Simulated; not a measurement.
# The oxygen atom (triplet): density functionals in def2-QZVPP, part 2 of 2

Gaussian basis; def2-QZVPP, all electrons in the functionals, frozen cores in the correlation of double hybrids and RPA. Earlier steps stand in the parts before.

## (11) r2SCAN0 (unrestricted)

File in.yaml:

```yaml
crystal:
  periodic: [false, false, false]
  atoms:
    - {symbol: O, position_ang: [0.000000, 0.000000, 0.000000]}
basis:
  gaussian: {orbitals: "def2-QZVPP.json"}
magnetization: {spin_polarized: true, initial_magnetization: 2}
hamiltonian: {xc: {name: r2SCAN0}}
```

The run is started by

```
$ dft run in.yaml --threads 1 --pin off --events-out ev --progress --plain --max-ram 2611MiB
```

What it wrote:

```text
Functional definition: r2SCAN0
  name "r2SCAN0"
  cite "Bursch, Neugebauer, Ehlert & Grimme, J. Chem. Phys. 156, 134105 (2022) doi:10.1063/5.0086040"
  cite "Furness, Kaplan, Ning, Perdew & Sun, J. Phys. Chem. Lett. 11, 8208 (2020) doi:10.1021/acs.jpclett.0c02405"
  cite "Furness, Kaplan, Ning, Perdew & Sun, J. Phys. Chem. Lett. 11, 9248 (2020) doi:10.1021/acs.jpclett.0c03077"
  parent r2scan
  parameter a = 0.25
  parameter k0 = 0.174
  parameter k1 = 0.065
  parameter a1 = 4.9479
  exchange = (1 - a)*r2scan_x(k0 = k0, k1 = k1, a1 = a1) + a*exact_x
  correlation = r2scan_c
178 factors; their error is unknown
mean field evaluation 1: about -2042.3129 eV, gradient 8.7e0 eV
mean field evaluation 2: about -2042.4544 eV, gradient 2.8e0 eV
mean field evaluation 4: about -2042.4800 eV, gradient 8.7e-2 eV
mean field evaluation 8: about -2042.4826 eV, gradient 3.6e-4 eV
mean field -2042.48260132 eV, -75.0598511541 hartree, gradient 5.1e-6 eV, S^2 2.005629; 0 other end points of the search recorded, 0 dependent functions left out
reference -2042.48260571 eV, -75.0598513153 hartree; 5, 3 occupied and 52, 54 virtual orbitals, 178 factors
Total energy: -2042.48260571 eV, -75.0598513153 hartree
```

Run time: 0.76 s. Hardware: 1 thread of Intel Xeon, shared host.

From the report: ⟨S²⟩ of the determinant 2.006 (pure triplet: 2.00).

## (12) BHLYP (unrestricted)

in.yaml: that of step 11 with these lines changed.

```diff
@@ -7,2 +7,2 @@
 magnetization: {spin_polarized: true, initial_magnetization: 2}
-hamiltonian: {xc: {name: r2SCAN0}}
+hamiltonian: {xc: {name: BHLYP}}
```

Launched as before.

What it wrote:

```text
Functional definition: BHLYP
  name "BHLYP"
  cite "Becke, J. Chem. Phys. 98, 1372 (1993) doi:10.1063/1.464304"
  cite "Becke, Phys. Rev. A 38, 3098 (1988) doi:10.1103/PhysRevA.38.3098"
  cite "Lee, Yang & Parr, Phys. Rev. B 37, 785 (1988) doi:10.1103/PhysRevB.37.785"
  parameter a = 0.5
  exchange = (1 - a)*b88_x + a*exact_x
  correlation = lyp_c
213 factors; their error is unknown
mean field evaluation 1: about -2042.9118 eV, gradient 6.9e0 eV
mean field evaluation 2: about -2043.0297 eV, gradient 1.4e0 eV
mean field evaluation 4: about -2043.0399 eV, gradient 1.3e-1 eV
mean field evaluation 8: about -2043.0443 eV, gradient 2.5e-4 eV
mean field -2043.04427463 eV, -75.0804922677 hartree, gradient 4.1e-5 eV, S^2 2.004721; 0 other end points of the search recorded, 0 dependent functions left out
reference -2043.04435702 eV, -75.0804952955 hartree; 5, 3 occupied and 52, 54 virtual orbitals, 213 factors
Total energy: -2043.04435702 eV, -75.0804952955 hartree
```

Wall time 0.44 s (1 thread of Intel Xeon, shared host).

From the report: ⟨S²⟩ of the determinant 2.005 (pure triplet: 2.00).

## (13) CAM-B3LYP (unrestricted)

in.yaml: that of step 12 with these lines changed.

```diff
@@ -7,2 +7,2 @@
 magnetization: {spin_polarized: true, initial_magnetization: 2}
-hamiltonian: {xc: {name: BHLYP}}
+hamiltonian: {xc: {name: CAM-B3LYP}}
```

Launched as before.

What it wrote (excerpt; [...] marks lines left out):

```text
Functional definition: CAM-B3LYP
  name "CAM-B3LYP"
  cite "Yanai, Tew & Handy, Chem. Phys. Lett. 393, 51 (2004) doi:10.1016/j.cplett.2004.06.011"
  cite "Iikura, Tsuneda, Yanai & Hirao, J. Chem. Phys. 115, 3540 (2001) doi:10.1063/1.1383587"
  cite "Becke, Phys. Rev. A 38, 3098 (1988) doi:10.1103/PhysRevA.38.3098"
  cite "Lee, Yang & Parr, Phys. Rev. B 37, 785 (1988) doi:10.1103/PhysRevB.37.785"
  cite "Vosko, Wilk & Nusair, Can. J. Phys. 58, 1200 (1980) doi:10.1139/p80-159"
[...]
  # Exact exchange under (alpha + beta erf(omega r))/r, Becke's under what is left of 1/r.
[...]
178 factors; their error is unknown
39 factors; integrals over basis functions are off by at most 2.7e-5 eV
[...]
mean field -2042.96010331 eV, -75.0773990284 hartree, gradient 2.9e-5 eV, S^2 2.003694; 0 other end points of the search recorded, 0 dependent functions left out
reference -2042.96016375 eV, -75.0774012496 hartree; 5, 3 occupied and 52, 54 virtual orbitals, 178 factors
Total energy: -2042.96016375 eV, -75.0774012496 hartree
```

Run time: 0.49 s. Hardware: 1 thread of Intel Xeon, shared host.

From the report: ⟨S²⟩ of the determinant 2.004 (pure triplet: 2.00).

## (14) wB97X-V (unrestricted)

in.yaml: that of step 13 with these lines changed.

```diff
@@ -7,2 +7,2 @@
 magnetization: {spin_polarized: true, initial_magnetization: 2}
-hamiltonian: {xc: {name: CAM-B3LYP}}
+hamiltonian: {xc: {name: wB97X-V}}
```

The command is unchanged.

What it wrote (excerpt; [...] marks lines left out):

```text
Functional definition: wB97X-V
  name "wB97X-V"
  cite "Mardirossian & Head-Gordon, Phys. Chem. Chem. Phys. 16, 9904 (2014) doi:10.1039/C3CP54374A"
  cite "Becke, J. Chem. Phys. 107, 8554 (1997) doi:10.1063/1.475007"
  cite "Vydrov & Van Voorhis, J. Chem. Phys. 133, 244103 (2010) doi:10.1063/1.3521275"
[...]
      + integral(e_c_pw_opposite_spin*poly(b97_u_opposite, cos0, cos1)) + vv10(b, c)
178 factors; their error is unknown
39 factors; integrals over basis functions are off by at most 1.1e-5 eV
[...]
mean field -2042.81864795 eV, -75.0722006399 hartree, gradient 8.0e-6 eV, S^2 2.003854; 0 other end points of the search recorded, 0 dependent functions left out
reference -2042.81864770 eV, -75.0722006308 hartree; 5, 3 occupied and 52, 54 virtual orbitals, 178 factors
Total energy: -2042.81864770 eV, -75.0722006308 hartree
```

It took 0.86 s on 1 thread of Intel Xeon, shared host.

From the report: ⟨S²⟩ of the determinant 2.004 (pure triplet: 2.00).

## (15) wB97M-V (unrestricted)

in.yaml: that of step 14 with these lines changed.

```diff
@@ -7,2 +7,3 @@
 magnetization: {spin_polarized: true, initial_magnetization: 2}
-hamiltonian: {xc: {name: wB97X-V}}
+hamiltonian: {xc: {name: wB97M-V}}
+output: {orbitals: {seedname: orbitals}}
```

Launched as before.

What it wrote (excerpt; [...] marks lines left out):

```text
Functional definition: wB97M-V
  name "wB97M-V"
  cite "Mardirossian & Head-Gordon, J. Chem. Phys. 144, 214110 (2016) doi:10.1063/1.4952647"
  cite "Becke, J. Chem. Phys. 107, 8554 (1997) doi:10.1063/1.475007"
  cite "Vydrov & Van Voorhis, J. Chem. Phys. 133, 244103 (2010) doi:10.1063/1.3521275"
  # Of w^i u^j: cxij and so on, Table III.
[...]
  gx(w, u) = 1 - cx + cx01*u + cx10*w
  gss(w, u) = css00 + css04*u^4 + css10*w + css20*w^2 + css43*w^4*u^3
  gos(w, u) = cos00 + cos10*w + (cos20 + cos21*u)*w^2 + (cos60 + cos61*u)*w^6
[...]
      + integral(e_c_pw_mod_opposite_spin*gos(b97_w_opposite, b97_u_opposite)) + vv10(b, c)
178 factors; their error is unknown
39 factors; integrals over basis functions are off by at most 1.1e-5 eV
[...]
mean field -2043.05176160 eV, -75.0807674085 hartree, gradient 5.5e-5 eV, S^2 2.004205; 0 other end points of the search recorded, 0 dependent functions left out
reference -2043.05178116 eV, -75.0807681274 hartree; 5, 3 occupied and 52, 54 virtual orbitals, 178 factors
Total energy: -2043.05178116 eV, -75.0807681274 hartree
```

Run time: 0.81 s. Hardware: 1 thread of Intel Xeon, shared host.

From the report: ⟨S²⟩ of the determinant 2.004 (pure triplet: 2.00).

## (16) HSE06 (unrestricted)

in.yaml: that of step 15 with these lines changed.

```diff
@@ -7,3 +7,2 @@
 magnetization: {spin_polarized: true, initial_magnetization: 2}
-hamiltonian: {xc: {name: wB97M-V}}
-output: {orbitals: {seedname: orbitals}}
+hamiltonian: {xc: {name: HSE06}}
```

Same command.

What it wrote (excerpt; [...] marks lines left out):

```text
Functional definition: HSE06
  name "HSE06"
  cite "Heyd, Scuseria & Ernzerhof, J. Chem. Phys. 118, 8207 (2003) doi:10.1063/1.1564060"
  cite "Krukau, Vydrov, Izmaylov & Scuseria, J. Chem. Phys. 125, 224106 (2006) doi:10.1063/1.2404663"
  cite "Heyd & Scuseria, J. Chem. Phys. 120, 7274 (2004) doi:10.1063/1.1668634"
  cite "Ernzerhof & Perdew, J. Chem. Phys. 109, 3313 (1998) doi:10.1063/1.476928"
  cite "Perdew, Burke & Ernzerhof, Phys. Rev. Lett. 77, 3865 (1996) doi:10.1103/PhysRevLett.77.3865"
  parent pbe
[...]
  # The whole range is PBE's own exchange, as in plane waves. The composition of these papers is wPBEh.
[...]
178 factors; their error is unknown
14 factors; integrals over basis functions are off by at most 4.6e-6 eV
[...]
mean field -2041.36860305 eV, -75.0189124726 hartree, gradient 1.2e-5 eV, S^2 2.003782; 0 other end points of the search recorded, 0 dependent functions left out
reference -2041.36862076 eV, -75.0189131236 hartree; 5, 3 occupied and 52, 54 virtual orbitals, 178 factors
Total energy: -2041.36862076 eV, -75.0189131236 hartree
```

Wall time 0.56 s (1 thread of Intel Xeon, shared host).

From the report: ⟨S²⟩ of the determinant 2.004 (pure triplet: 2.00).

## (17) B2PLYP (unrestricted)

in.yaml: that of step 16 with these lines changed.

```diff
@@ -7,2 +7,3 @@
 magnetization: {spin_polarized: true, initial_magnetization: 2}
-hamiltonian: {xc: {name: HSE06}}
+hamiltonian: {xc: {name: B2PLYP}}
+correlation: {electrons: outside_noble_gas}
```

Launched as before.

What it wrote (excerpt; [...] marks lines left out):

```text
Functional definition: B2PLYP
  name "B2PLYP"
  cite "Grimme, J. Chem. Phys. 124, 034108 (2006) doi:10.1063/1.2148954"
  cite "Becke, Phys. Rev. A 38, 3098 (1988) doi:10.1103/PhysRevA.38.3098"
  cite "Lee, Yang & Parr, Phys. Rev. B 37, 785 (1988) doi:10.1103/PhysRevB.37.785"
[...]
362 factors; integrals over basis functions are off by at most 1.2e-4 eV
[...]
mean field -2041.14218006 eV, -75.0105915814 hartree, gradient 1.9e-6 eV, S^2 2.005283; 0 other end points of the search recorded, 0 dependent functions left out
1 core orbitals not correlated: weight in the atoms' cores, before any rotation towards them, 1.000 or more for the frozen orbitals, at most 0.000 for the correlated occupied ones
reference -2041.14225733 eV, -75.0105944210 hartree; 4, 2 occupied and 52, 54 virtual orbitals, 362 factors
second order -4.95428591 eV of doubles, -0.00000000 eV of singles
Total energy: -2042.47991453 eV, -75.0597524162 hartree
```

Run time: 0.69 s. Hardware: 1 thread of Intel Xeon, shared host.

From the report: ⟨S²⟩ of the determinant 2.005 (pure triplet: 2.00).

## (18) PBE-QIDH (unrestricted)

in.yaml: that of step 17 with these lines changed.

```diff
@@ -7,3 +7,3 @@
 magnetization: {spin_polarized: true, initial_magnetization: 2}
-hamiltonian: {xc: {name: B2PLYP}}
+hamiltonian: {xc: {name: PBE-QIDH}}
 correlation: {electrons: outside_noble_gas}
```

Same command.

What it wrote (excerpt; [...] marks lines left out):

```text
Functional definition: PBE-QIDH
  name "PBE-QIDH"
  cite "Brémond, Sancho-García, Pérez-Jiménez & Adamo, J. Chem. Phys. 141, 031101 (2014) doi:10.1063/1.4890314"
  cite "Perdew, Burke & Ernzerhof, Phys. Rev. Lett. 77, 3865 (1996) doi:10.1103/PhysRevLett.77.3865"
[...]
362 factors; integrals over basis functions are off by at most 1.2e-4 eV
[...]
mean field -2039.80914435 eV, -74.9616034227 hartree, gradient 6.9e-6 eV, S^2 2.005934; 0 other end points of the search recorded, 0 dependent functions left out
1 core orbitals not correlated: weight in the atoms' cores, before any rotation towards them, 1.000 or more for the frozen orbitals, at most 0.000 for the correlated occupied ones
reference -2039.80914975 eV, -74.9616036210 hartree; 4, 2 occupied and 52, 54 virtual orbitals, 362 factors
second order -4.66677311 eV of doubles, -0.00000000 eV of singles
Total energy: -2041.36474078 eV, -75.0187705371 hartree
```

It took 0.67 s on 1 thread of Intel Xeon, shared host.

From the report: ⟨S²⟩ of the determinant 2.006 (pure triplet: 2.00).

## (19) Side by side

```csv
functional,energy (eV),⟨S²⟩,time
SPW92,-2028.0097,2.004,0.61 s
PBE,-2041.2408,2.003,1.2 s
BLYP,-2043.3025,2.003,1.1 s
revPBE,-2042.9129,2.003,0.55 s
r2SCAN,-2042.5535,2.005,1 s
B97M-V,-2042.9145,2.007,1.1 s
PBE0,-2041.4628,2.004,0.37 s
B3LYP,-2043.5857,2.004,0.67 s
r2SCANh,-2042.5238,2.005,0.83 s
r2SCAN0,-2042.4826,2.006,0.76 s
BHLYP,-2043.0444,2.005,0.44 s
CAM-B3LYP,-2042.9602,2.004,0.49 s
wB97X-V,-2042.8186,2.004,0.86 s
wB97M-V,-2043.0518,2.004,0.81 s
HSE06,-2041.3686,2.004,0.56 s
B2PLYP,-2042.4799,2.005,0.69 s
PBE-QIDH,-2041.3647,2.006,0.67 s
```

Orbital levels of the runs that wrote orbitals: PBE HOMO -7.56, LUMO -6.44 eV; PBE0 HOMO -9.46, LUMO -4.26 eV; wB97M-V HOMO -11.98, LUMO -1.99 eV.

## (20) Summary of results

What follows sums up all 2 parts.

| quantity | value |
| --- | --- |
| spread of total energies | 15.6 eV |
| quickest, slowest | PBE0 0.37 s, PBE 1.2 s |

In words: Total energies of different functionals can't be ranked; only differences within one functional count. These atomic energies are the zero for atomisation energies at the same level.
